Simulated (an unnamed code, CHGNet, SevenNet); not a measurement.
2H MoTe₂: properties by level of theory

Reference values: lattice constant a 3.518 Å (measured, 300 K, no zero-point or thermal correction; as tabulated in arXiv:1605.07067); lattice parameter c 13.974 Å (measured, 300 K, no zero-point or thermal correction; as tabulated in arXiv:1605.07067).

| level (code) | lattice parameter a (Å) | lattice parameter c (Å) |
|---|---|---|
| CHGNet 0.3.0 | (withheld) | (withheld) |
| SevenNet-l3i5 | (withheld) | 15.237 |
| PBE-D3(BJ) (unnamed code) | 3.497 | 13.695 |
| r²SCAN (unnamed code) | 3.563 | 14.731 |
| r²SCAN-D4 (unnamed code) | 3.546 | 14.252 |

### Question
What belongs in the gaps?

### Answer

- CHGNet 0.3.0, lattice parameter a (Å): 3.552
- CHGNet 0.3.0, lattice parameter c (Å): 15.076
- SevenNet-l3i5, lattice parameter a (Å): 3.559

Differences from the reference values (errors of the level alone only where the reference is corrected to a static lattice):

| level | lattice constant a (%) | lattice parameter c (%) |
|---|---|---|
| CHGNet 0.3.0 | +0.97 | +7.89 |
| SevenNet-l3i5 | +1.17 | +9.04 |
| PBE-D3(BJ) | -0.60 | -2.00 |
| r²SCAN | +1.28 | +5.42 |
| r²SCAN-D4 | +0.80 | +1.99 |

Nearest: lattice constant a, not ranked (reference at room or unstated temperature); lattice parameter c, not ranked (reference at room or unstated temperature).

Machine-learned potentials (CHGNet 0.3.0, SevenNet-l3i5) are trained on DFT data: a solid inside that data is no test of them.

Caveats: a distance lies near a switch of the dispersion term, which can move the cell (PBE-D3(BJ)); for a layered or molecular solid the relaxed cell lies over 5 % above the published volume, where the minimum can be shallow (r²SCAN); the cell comes from a level without a dispersion term, which matters for the spacing of layers, chains or molecules (r²SCAN). The unnamed code's density-functional and Hartree–Fock values are scalar-relativistic unless marked +SOC, with PAW data made under PBE.

Differences are worked out from the printed values.

The computed numbers hold no vibrational or temperature effects.

The unnamed code is a first-principles code.
